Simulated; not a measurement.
**AlN (singlet): correlated methods under varied settings**

Aim: run AlN (singlet) at one geometry under a spread of methods and options, and see what each costs and gives.

The runs use an electronic-structure code, Gaussian basis; the settings change from run to run.

9 further runs of the same task are left out: 1 for a known fault of the program, 1 that didn't finish, 7 set aside as unsound or not needed.

### 1 The geometry

The geometry is a PBE0/def2-TZVP stationary point (not a proven minimum).

2 atoms, charge 0, spin multiplicity 1.

Atoms are counted from 1 here; the program's logs count them from 0.

Bond lengths: Al1–N2 1.668 Å.

### 2 HF/STO-3G

File in.yaml:

```yaml
crystal:
  periodic: [false, false, false]
  atoms:
    - {symbol: Al, position_ang: [0.000000, 0.000000, 0.000000]}
    - {symbol: N, position_ang: [0.000000, 0.000000, 1.668087]}
basis:
  gaussian: {orbitals: STO-3G}
magnetization: {spin_polarized: true, initial_magnetization: 0}
hamiltonian: {xc: hf, pseudopotentials: {relativity: scalar}}
scf: {lower_state_search: off}
output: {orbitals: {seedname: orbitals}}
```

Command:

```bash
$ dft run in.yaml --threads 1 --pin off --events-out ev --progress --plain --max-ram 2393MiB
```

Log:

```text
Functional definition: HF
  name "HF"
  cite "Fock, Z. Phys. 61, 126 (1930) doi:10.1007/BF01340294"
  parent pbe
  exchange = exact_x
  correlation = 0
these checks for a lower state are left out or cut short: stability, starts, cluster_reference, orbital_swaps, neighbouring_geometries, increment
156 factors; integrals over basis functions are off by at most 4.1e-5 eV
mean field evaluation 1: about -7958.1596 eV, gradient 3.3e1 eV
mean field evaluation 2: about -7958.1709 eV, gradient 3.3e1 eV
mean field evaluation 4: about -7968.5818 eV, gradient 9.3e0 eV
mean field evaluation 8: about -7969.5590 eV, gradient 3.2e-3 eV
mean field -7969.55757934 eV, -292.8758390808 hartree, gradient 3.6e-6 eV, S^2 0.000000; 0 other end points of the search recorded, 0 dependent functions left out
reference -7969.55757934 eV, -292.8758390808 hartree; 10, 10 occupied and 4, 4 virtual orbitals, 156 factors
Total energy: -7969.55757934 eV, -292.8758390808 hartree
Relativity: scalar
Checks for a lower state left out: stability, starts, cluster_reference, orbital_swaps, neighbouring_geometries, increment
```

Wall time 0.06 s (1 thread of Arm Neoverse V1, shared host).

From the report: ⟨S²⟩ of the determinant 0.000 (pure singlet: 0.00).

### 3 MP2 on RHF/6-31G

File in.yaml:

```yaml
crystal:
  periodic: [false, false, false]
  atoms:
    - {symbol: Al, position_ang: [0.000000, 0.000000, 0.000000]}
    - {symbol: N, position_ang: [0.000000, 0.000000, 1.668087]}
basis:
  gaussian: {orbitals: 6-31G}
magnetization: {spin_polarized: false}
hamiltonian: {pseudopotentials: {relativity: scalar}}
correlation: {method: mp2, electrons: valence}
```

Launched as before.

Log, cut to the lines that bear on the results:

```text
Functional definition: HF
  name "HF"
  cite "Fock, Z. Phys. 61, 126 (1930) doi:10.1007/BF01340294"
  parent pbe
[...]
271 factors; integrals over basis functions are off by at most 1.1e-4 eV
[...]
mean field -8069.40474944 eV, -296.5451549028 hartree, gradient 3.2e-6 eV, S^2 0.000000; 13 other end points of the search recorded, 0 dependent functions left out; unrestricted orbitals would lower it
unrestricted determinant -8071.16246323 eV, -296.6097496931 hartree, S^2 1.2079
6 core orbitals not correlated: weight in the atoms' cores, before any rotation towards them, 1.000 or more for the frozen orbitals, at most 0.000 for the correlated occupied ones
reference -8069.40474944 eV, -296.5451549028 hartree; 4, 4 occupied and 12, 12 virtual orbitals, 271 factors
second order -3.21781041 eV of doubles, -0.00000000 eV of singles
Total energy: -8072.62255984 eV, -296.6634072542 hartree
Relativity: scalar
```

It took 0.36 s on 1 thread of Arm Neoverse V1, shared host.

### 4 CCSDT on RHF/def2-SVP

File in.yaml:

```yaml
crystal:
  periodic: [false, false, false]
  atoms:
    - {symbol: Al, position_ang: [0.000000, 0.000000, 0.000000]}
    - {symbol: N, position_ang: [0.000000, 0.000000, 1.668087]}
basis:
  gaussian: {orbitals: def2-SVP}
magnetization: {spin_polarized: false}
correlation: {method: ccsdt, electrons: valence}
accuracy: high
```

Same command.

Log, cut to the lines that bear on the results:

```text
Functional definition: HF
  name "HF"
  cite "Fock, Z. Phys. 61, 126 (1930) doi:10.1007/BF01340294"
  parent pbe
[...]
568 factors; integrals over basis functions are off by at most 3.8e-9 eV
[...]
mean field -8055.77138740 eV, -296.0441380888 hartree, gradient 2.8e-8 eV, S^2 0.000000; 12 other end points of the search recorded, 0 dependent functions left out; unrestricted orbitals would lower it
[...]
determinant -8055.77138740 eV, -296.0441380888 hartree, with singles and doubles -8061.18083444 eV, -296.2429316011 hartree
determinant -8055.74688320 eV, -296.0432375762 hartree, with singles and doubles -8060.89365050 eV, -296.2323777860 hartree
determinant -8055.45829151 eV, -296.0326320271 hartree, with singles and doubles -8062.41716656 eV, -296.2883659685 hartree
[...]
unrestricted determinant -8057.61397663 eV, -296.1118519943 hartree, S^2 1.2152
6 core orbitals not correlated: weight in the atoms' cores, before any rotation towards them, 1.000 or more for the frozen orbitals, at most 0.000 for the correlated occupied ones
reference -8055.45829151 eV, -296.0326320271 hartree; 4, 4 occupied and 22, 22 virtual orbitals, 568 factors
second order -5.72894215 eV of doubles, -0.00000000 eV of singles
cycle   1  -5.74486678 eV  change   -1.6e-2 eV  update   2.2e-1
[...]
cycle  38  -7.51980039 eV  change  -3.1e-11 eV  update  4.4e-10
Total energy: -8062.97809190 eV, -296.3089795944 hartree
```

Run time: 3.7 s. Hardware: 1 thread of Arm Neoverse V1, shared host.

From the report: correlation -7.5198 eV; T1 0.137; largest double amplitude 0.33.

### 5 MP2 on RHF/cc-pVDZ

File in.yaml:

```yaml
crystal:
  periodic: [false, false, false]
  atoms:
    - {symbol: Al, position_ang: [0.000000, 0.000000, 0.000000]}
    - {symbol: N, position_ang: [0.000000, 0.000000, 1.668087]}
basis:
  gaussian: {orbitals: cc-pVDZ, point_charges: [{charge: -0.50, position_ang: [2.746, 0.540, -0.804]}]}
magnetization: {spin_polarized: false}
correlation: {method: mp2, electrons: outside_noble_gas}
```

Same command.

Log, cut to the lines that bear on the results:

```text
Functional definition: HF
  name "HF"
  cite "Fock, Z. Phys. 61, 126 (1930) doi:10.1007/BF01340294"
  parent pbe
[...]
318 factors; integrals over basis functions are off by at most 4.0e-4 eV
[...]
mean field -8059.91408348 eV, -296.1963793619 hartree, gradient 1.4e-6 eV, S^2 0.000000; 14 other end points of the search recorded, 0 dependent functions left out; unrestricted orbitals would lower it
[...]
unrestricted determinant -8061.58931444 eV, -296.2579429643 hartree, S^2 1.2483
6 core orbitals not correlated: weight in the atoms' cores, before any rotation towards them, 1.000 or more for the frozen orbitals, at most 0.000 for the correlated occupied ones
reference -8059.91408348 eV, -296.1963793619 hartree; 4, 4 occupied and 22, 22 virtual orbitals, 318 factors
second order -4.79995198 eV of doubles, -0.00000000 eV of singles
Total energy: -8064.71403546 eV, -296.3727743436 hartree
```

Wall time 0.57 s (1 thread of Arm Neoverse V1, shared host).

### 6 MP2 on RHF/x2c-TZVPPall

File in.yaml:

```yaml
crystal:
  periodic: [false, false, false]
  atoms:
    - {symbol: Al, position_ang: [0.000000, 0.000000, 0.000000]}
    - {symbol: N, position_ang: [0.000000, 0.000000, 1.668087]}
basis:
  gaussian: {orbitals: x2c-TZVPPall}
magnetization: {spin_polarized: false}
hamiltonian: {pseudopotentials: {relativity: none}}
correlation: {method: mp2, electrons: valence}
accuracy: high
```

Same command.

Log, cut to the lines that bear on the results:

```text
Functional definition: HF
  name "HF"
  cite "Fock, Z. Phys. 61, 126 (1930) doi:10.1007/BF01340294"
  parent pbe
[...]
981 factors; integrals over basis functions are off by at most 3.8e-9 eV
[...]
mean field -8058.48402131 eV, -296.1438255463 hartree, gradient 3.7e-8 eV, S^2 0.000000; 15 other end points of the search recorded, 0 dependent functions left out; unrestricted orbitals would lower it
unrestricted determinant -8060.35503938 eV, -296.2125841924 hartree, S^2 1.2283
6 core orbitals not correlated: weight in the atoms' cores, before any rotation towards them, 1.000 or more for the frozen orbitals, at most 0.000 for the correlated occupied ones
reference -8058.48402131 eV, -296.1438255463 hartree; 4, 4 occupied and 63, 63 virtual orbitals, 981 factors
second order -5.63777479 eV of doubles, -0.00000000 eV of singles
WARN: the results are in doubt because the basis set is contracted for relativity, which is off
Total energy: -8064.12179610 eV, -296.3510099485 hartree
In doubt: the basis set is contracted for relativity, which is off
```

It took 4.1 s on 1 thread of Arm Neoverse V1, shared host.

Mind the lines of doubt at the end of the log.

### 7 CCSDT on UHF/cc-pVDZ

File in.yaml:

```yaml
crystal:
  periodic: [false, false, false]
  atoms:
    - {symbol: Al, position_ang: [0.000000, 0.000000, 0.000000]}
    - {symbol: N, position_ang: [0.000000, 0.000000, 1.668087]}
basis:
  gaussian: {orbitals: cc-pVDZ}
magnetization: {spin_polarized: true, initial_magnetization: 0}
correlation: {method: ccsdt, electrons: outside_noble_gas}
output: {forces: true}
```

The command is unchanged.

Log, cut to the lines that bear on the results:

```text
Functional definition: HF
  name "HF"
  cite "Fock, Z. Phys. 61, 126 (1930) doi:10.1007/BF01340294"
  parent pbe
[...]
573 factors; integrals over basis functions are off by at most 2.0e-7 eV
[...]
mean field -8061.12006400 eV, -296.2406983286 hartree, gradient 3.0e-6 eV, S^2 1.224779; 33 other end points of the search recorded, 0 dependent functions left out
determinant -8061.12006400 eV, -296.2406983286 hartree, with singles and doubles -8065.98060507 eV, -296.4193199182 hartree
determinant -8061.10039934 eV, -296.2399756656 hartree, with singles and doubles -8066.13218471 eV, -296.4248903674 hartree
determinant -8060.97704525 eV, -296.2354424865 hartree, with singles and doubles -8065.62526186 eV, -296.4062612962 hartree
determinant -8060.95397919 eV, -296.2345948244 hartree, with singles and doubles -8066.14704523 eV, -296.4254364813 hartree
[...]
determinant -8060.53362028 eV, -296.2191469193 hartree, with singles and doubles -8065.84197535 eV, -296.4142253700 hartree
determinant -8059.01824346 eV, -296.1634578484 hartree, with singles and doubles -8065.97583061 eV, -296.4191444602 hartree
6 core orbitals not correlated: weight in the atoms' cores, before any rotation towards them, 1.000 or more for the frozen orbitals, at most 0.000 for the correlated occupied ones
reference -8061.10039934 eV, -296.2399756655 hartree; 4, 4 occupied and 22, 22 virtual orbitals, 573 factors
second order -3.84170005 eV of doubles, -0.00000000 eV of singles
cycle   1  -4.32186071 eV  change   -4.8e-1 eV  update   1.1e-1
[...]
cycle  46  -5.59001660 eV  change   -5.8e-8 eV  update   1.8e-7
[...]
Total energy: -8066.69041594 eV, -296.4454049865 hartree
Atom 0 at     0.000000     0.000000     0.000000 Å, force    -0.000000     0.000000    -4.140712 eV/Å
Atom 1 at     0.000000     0.000000     1.668087 Å, force     0.000000    -0.000000     4.140712 eV/Å
Dipole moment:     0.000000    -0.000000    -0.434815 e Å
```

It took 39 s on 1 thread of Arm Neoverse V1, shared host; peak memory 0.25 GiB.

From the report: ⟨S²⟩ of the determinant 1.227 (pure singlet: 0.00); correlation -5.5900 eV; T1 0.135; largest double amplitude 0.17. The determinant is far from a pure spin state, so its energy mixes those of several spin states (harmless only where they are near-degenerate, as at dissociation).

### 8 The runs in one table

 † marks a result that the program doubts.

```tsv
level	correlated	functions	energy (eV)	time
HF/STO-3G (relativity set)		14	-7969.5576	0.06 s
MP2 on RHF/6-31G (relativity set)	valence	22	-8072.6226	0.36 s
CCSDT on RHF/def2-SVP	valence	32	-8062.9781	3.7 s
MP2 on RHF/cc-pVDZ (beside a point charge)	outside noble gas	32	-8064.7140	0.57 s
MP2 on RHF/x2c-TZVPPall †	valence	73	-8064.1218	4.1 s
CCSDT on UHF/cc-pVDZ	outside noble gas	32	-8066.6904	39 s
```

### 9 Results

| quantity | value |
| --- | --- |
| runs | 6 |
| quickest | HF/STO-3G (relativity set), 0.06 s |
| slowest | CCSDT on UHF/cc-pVDZ, 39 s |

What this shows: Total energies in different bases, with other cores or another treatment of relativity can't be set against each other. CCSDT on UHF/cc-pVDZ took 651 times as long as HF/STO-3G (relativity set); the jobs differ in more than the method.
